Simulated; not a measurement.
**SiNH₅ (singlet): correlated methods under varied settings at distance N1–H4 along a hydrogen transfer = 0.942 Å**

What do other methods and options give for SiNH₅ (singlet) at this geometry, and how long do they take?

Program: an electronic-structure code, Gaussian basis. Level of theory: the settings change from run to run. These are calculated values, not measurements.

7 further runs of the same task are left out: 1 for a mislabelled method, 3 that didn't finish, 3 set aside as unsound or not needed.

**1. The geometry**

The geometry derives from fragments relaxed apart (PBE0/def2-TZVP) and kept rigid, so it is no stationary point. A hydrogen atom is moved between rigid fragments.

7 atoms, charge 0, spin multiplicity 1.

Atoms are counted from 1 here; the program's logs count them from 0.

Bond lengths: N1–H2 1.012 Å, N1–H3 1.012 Å, N1–H4 0.942 Å, Si5–H6 1.526 Å, Si5–H7 1.526 Å. Angles: H2–N1–H3 107.1°, H2–N1–H4 107.1°, H3–N1–H4 107.1°, H6–Si5–H7 91.2°.

**2. BCCD on RHF/cc-pVDZ**

in.yaml

```yaml
crystal:
  periodic: [false, false, false]
  atoms:
    - {symbol: N, position_ang: [-2.060729, 0.025300, -0.018825]}
    - {symbol: H, position_ang: [-2.358008, 0.993134, -0.018825]}
    - {symbol: H, position_ang: [-2.358008, -0.376999, 0.861435]}
    - {symbol: H, position_ang: [-1.118729, 0.025300, -0.018825]}
    - {symbol: Si, position_ang: [1.113271, 0.025300, -0.018825]}
    - {symbol: H, position_ang: [1.725452, -0.848984, 1.071187]}
    - {symbol: H, position_ang: [1.725452, -0.848984, -1.108837]}
basis:
  gaussian: {orbitals: cc-pVDZ}
magnetization: {spin_polarized: false}
correlation: {method: bccd, electrons: outside_noble_gas, diis_vectors: 2}
```

The run is started by

```console
$ dft run in.yaml --threads 1 --pin off --events-out ev --progress --plain --max-ram 2393MiB
```

The log of the run (excerpt; [...] marks lines left out):

```text
Functional definition: HF
  name "HF"
  cite "Fock, Z. Phys. 61, 126 (1930) doi:10.1007/BF01340294"
  parent pbe
[...]
534 factors; integrals over basis functions are off by at most 1.3e-3 eV
[...]
mean field -9420.51396219 eV, -346.1975026569 hartree, gradient 4.2e-6 eV, S^2 0.000000; 0 other end points of the search recorded, 0 dependent functions left out; unrestricted orbitals would lower it
6 core orbitals not correlated: weight in the atoms' cores, before any rotation towards them, 1.000 or more for the frozen orbitals, at most 0.000 for the correlated occupied ones
reference -9420.51396219 eV, -346.1975026569 hartree; 7, 7 occupied and 44, 44 virtual orbitals, 534 factors
second order -7.56914248 eV of doubles, -0.00000000 eV of singles
cycle   1  -8.38510195 eV  change   -8.2e-1 eV  update   7.2e-2
[...]
cycle  13  -8.73423058 eV  change   -1.8e-6 eV  update   1.6e-5
Total energy: -9429.24819277 eV, -346.5184797103 hartree
```

Run time: 0.78 s. Hardware: 1 thread of Intel Xeon 6975P-C, shared host.

From the report: correlation -8.7342 eV; largest double amplitude 0.09.

**3. MRCISD+Q(8,4)/6-31G**

in.yaml, as its differences from that of step 2:

```diff
@@ -11,4 +11,3 @@
 basis:
-  gaussian: {orbitals: cc-pVDZ}
-magnetization: {spin_polarized: false}
-correlation: {method: bccd, electrons: outside_noble_gas, diis_vectors: 2}
+  gaussian: {orbitals: 6-31G}
+correlation: {method: fic_mrcisd_q, electrons: outside_noble_gas, active_space: {window: {electrons: 8, orbitals: 4}}}
```

Launched as before.

The log of the run (excerpt; [...] marks lines left out):

```text
Functional definition: HF
  name "HF"
  cite "Fock, Z. Phys. 61, 126 (1930) doi:10.1007/BF01340294"
  parent pbe
[...]
432 factors; integrals over basis functions are off by at most 2.5e-4 eV
[...]
mean field -9418.29636546 eV, -346.1160074800 hartree, gradient 6.2e-6 eV, S^2 0.000000; 0 other end points of the search recorded, 0 dependent functions left out; unrestricted orbitals would lower it
reference -9418.29636546 eV, -346.1160074800 hartree; 13, 13 occupied and 19, 19 virtual orbitals, 432 factors
state -9418.29636546 eV, -346.1160074800 hartree
contracted CI cycle   1: correlation 0.00000000 eV, 0.0000000000 hartree, residual 1.84e1 eV
contracted CI cycle   2: correlation -4.60432271 eV, -0.1692057385 hartree, residual 3.53e0 eV
contracted CI cycle   3: correlation -4.82974550 eV, -0.1774898735 hartree, residual 8.31e-1 eV
contracted CI cycle   4: correlation -4.84521729 eV, -0.1780584511 hartree, residual 2.56e-1 eV
contracted CI cycle   5: correlation -4.84683041 eV, -0.1781177323 hartree, residual 9.96e-2 eV
contracted CI cycle   6: correlation -4.84711982 eV, -0.1781283679 hartree, residual 4.48e-2 eV
contracted CI cycle   7: correlation -4.84717235 eV, -0.1781302983 hartree, residual 1.74e-2 eV
contracted CI cycle   8: correlation -4.84717945 eV, -0.1781305592 hartree, residual 5.85e-3 eV
contracted CI cycle   9: correlation -4.84718018 eV, -0.1781305859 hartree, residual 1.89e-3 eV
contracted CI cycle  10: correlation -4.84718025 eV, -0.1781305887 hartree, residual 5.41e-4 eV
state -9418.29636546 eV, -346.1160074800 hartree; corrected -9423.58498572 eV, -346.3103606897 hartree
WARN: 4 active orbitals are nearly empty or full. The corrections depend on them more than the energy does, and are more stable in an active space without them
Total energy: -9423.58498572 eV, -346.3103606897 hartree
```

It took 0.6 s on 1 thread of Intel Xeon 6975P-C, shared host.

From the report: 1 determinant; active occupations 2.00, 2.00, 2.00, 2.00. The report marks this result as in doubt.

**4. MP2 on RHF/STO-3G**

in.yaml, as its differences from that of step 3:

```diff
@@ -11,3 +11,6 @@
 basis:
-  gaussian: {orbitals: 6-31G}
-correlation: {method: fic_mrcisd_q, electrons: outside_noble_gas, active_space: {window: {electrons: 8, orbitals: 4}}}
+  gaussian: {orbitals: STO-3G}
+magnetization: {spin_polarized: false}
+hamiltonian: {pseudopotentials: {relativity: none}}
+correlation: {method: mp2, electrons: all}
+accuracy: high
```

Same command.

The log of the run:

```text
Functional definition: HF
  name "HF"
  cite "Fock, Z. Phys. 61, 126 (1930) doi:10.1007/BF01340294"
  parent pbe
  exchange = exact_x
  correlation = 0
313 factors; integrals over basis functions are off by at most 1.3e-8 eV
mean field evaluation 1: about -9308.3353 eV, gradient 1.4e1 eV
mean field evaluation 2: about -9308.3871 eV, gradient 1.4e1 eV
mean field evaluation 4: about -9309.1174 eV, gradient 6.7e-1 eV
mean field evaluation 8: about -9309.1199 eV, gradient 2.1e-6 eV
mean field -9309.11990788 eV, -342.1038466664 hartree, gradient 8.9e-9 eV, S^2 0.000000; 0 other end points of the search recorded, 0 dependent functions left out; unrestricted orbitals would lower it
mean field evaluation 16: about -9309.1173 eV, gradient 1.8e-1 eV
reference -9309.11990788 eV, -342.1038466664 hartree; 13, 13 occupied and 6, 6 virtual orbitals, 313 factors
second order -2.26289392 eV of doubles, -0.00000000 eV of singles
Total energy: -9311.38280180 eV, -342.1870064842 hartree
```

Run time: 0.09 s. Hardware: 1 thread of Intel Xeon 6975P-C, shared host.

**5. CCSDT(Q)/B on UHF/6-31G**

in.yaml, as its differences from that of step 4:

```diff
@@ -11,6 +11,5 @@
 basis:
-  gaussian: {orbitals: STO-3G}
-magnetization: {spin_polarized: false}
-hamiltonian: {pseudopotentials: {relativity: none}}
-correlation: {method: mp2, electrons: all}
-accuracy: high
+  gaussian: {orbitals: 6-31G}
+magnetization: {spin_polarized: true, initial_magnetization: 0}
+correlation: {method: ccsdt_q_b, electrons: outside_noble_gas}
+output: {forces: true}
```

The command is unchanged.

The log of the run (excerpt; [...] marks lines left out):

```text
Functional definition: HF
  name "HF"
  cite "Fock, Z. Phys. 61, 126 (1930) doi:10.1007/BF01340294"
  parent pbe
[...]
723 factors; integrals over basis functions are off by at most 1.1e-7 eV
[...]
mean field -9418.33127651 eV, -346.1172904376 hartree, gradient 1.6e-6 eV, S^2 0.256041; 5 other end points of the search recorded, 0 dependent functions left out
determinant -9418.33127651 eV, -346.1172904376 hartree, with singles and doubles -9423.53733819 eV, -346.3086096755 hartree
determinant -9416.83155248 eV, -346.0621765960 hartree, with singles and doubles -9422.21852386 eV, -346.2601441429 hartree
determinant -9418.29639079 eV, -346.1160084110 hartree, with singles and doubles -9423.57256764 eV, -346.3099043339 hartree
determinant -9418.33127651 eV, -346.1172904376 hartree, with singles and doubles -9423.56917188 eV, -346.3097795419 hartree
[...]
second order -4.40266260 eV of doubles, -0.00000000 eV of singles
cycle   1  -4.94825238 eV  change   -5.5e-1 eV  update   7.1e-2
[...]
cycle  16  -5.35057530 eV  change   -7.3e-7 eV  update   1.2e-6
perturbative correction -0.00971854 eV, -0.0003571498 hartree
[...]
Total energy: -9423.65668463 eV, -346.3129955762 hartree
Atom 0 at    -2.060729     0.025300    -0.018825 Å, force    -4.035828     0.036998     0.545537 eV/Å
Atom 1 at    -2.358008     0.993134    -0.018825 Å, force    -0.356231     0.473722    -0.372605 eV/Å
Atom 2 at    -2.358008    -0.376999     0.861435 Å, force    -0.547731    -0.516708     0.307928 eV/Å
Atom 3 at    -1.118729     0.025300    -0.018825 Å, force     4.203934     0.032838    -0.443729 eV/Å
Atom 4 at     1.113271     0.025300    -0.018825 Å, force     0.347004     0.663927    -0.078651 eV/Å
Atom 5 at     1.725452    -0.848984     1.071187 Å, force     0.190270    -0.375645     0.600992 eV/Å
Atom 6 at     1.725452    -0.848984    -1.108837 Å, force     0.198582    -0.315131    -0.559474 eV/Å
Dipole moment:     0.213783     0.142123     0.336450 e Å
```

Wall time 70 s (1 thread of Intel Xeon 6975P-C, shared host); peak memory 1.3 GiB.

From the report: ⟨S²⟩ of the determinant 0.000 (pure singlet: 0.00); correlation -5.3603 eV; T1 0.009; largest double amplitude 0.11.

**6. The runs in one table**

 † marks a result that the program doubts.

```csv
level,correlated,functions,energy (eV),time
BCCD on RHF/cc-pVDZ,outside noble gas,57,-9429.2482,0.78 s
"MRCISD+Q(8,4)/6-31G †",outside noble gas,32,-9423.5850,0.6 s
MP2 on RHF/STO-3G,all,19,-9311.3828,0.09 s
CCSDT(Q)/B on UHF/6-31G,outside noble gas,32,-9423.6567,70 s
```

**7. What came out**

| quantity | value |
| --- | --- |
| runs | 4 |
| quickest | MP2 on RHF/STO-3G, 0.09 s |
| slowest | CCSDT(Q)/B on UHF/6-31G, 70 s |

**Reading.** Total energies in different bases, with other cores or another treatment of relativity can't be set against each other. CCSDT(Q)/B on UHF/6-31G took 773 times as long as MP2 on RHF/STO-3G; the jobs differ in more than the method.
